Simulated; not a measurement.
Volume per atom of some elemental solids other than molecular ones

Method: r²SCAN+rVV10 (plane waves, PAW). References are measured values corrected to a static lattice or taken at low temperature (these still hold zero-point motion). The table is a random draw of 6 from 14 solids with such references.

Values in Å³/atom.

| solid | reference | r²SCAN+rVV10 | error (%) |
|---|---|---|---|
| hcp Mg | 22.65† | 22.48 | -0.8 |
| hcp Y | 32.95† | 33.11 | +0.5 |
| hcp Ru | 13.45† | 13.39 | -0.4 |
| hcp Zr | 23.18† | 23.28 | +0.4 |
| hcp Ti | 17.50† | 17.19 | -1.8 |
| hcp Tl | 27.99† | 29.11 | +4.0 |

Over these 6 solids the mean error is +0.3 %, the mean absolute error 1.3 % (median 0.6 %), and the worst case hcp Tl at +4.0 % (its reference is marked and can be at fault); the value is above the reference in 3 of 6 cases. Over all 14 the mean error is -0.4 % and the mean absolute error 1.4 % (median 0.6 %).

All these references are brought to a static lattice.

Spin–orbit coupling is left out, also for the solids with elements from indium on (hcp Tl); its size isn't shown.

† marks references with one source in our tables, § those from which another value on file, of any temperature, differs by over 15 %.

Differences are worked out from the printed values.

The program's density-functional and Hartree–Fock values are scalar-relativistic unless marked +SOC, with PAW data made under PBE.

The program's runs of these crystals have no spin polarisation. A magnetic state wasn't tried for hcp Y, hcp Ti with meta-GGA or hybrid levels, which favour moments.

Layered and molecular crystals are counted apart. The metals Ce to Yb are counted apart.

References as tabulated in Lejaeghere et al. (2013), arXiv:1204.2733.

The program is a code for electronic structure.
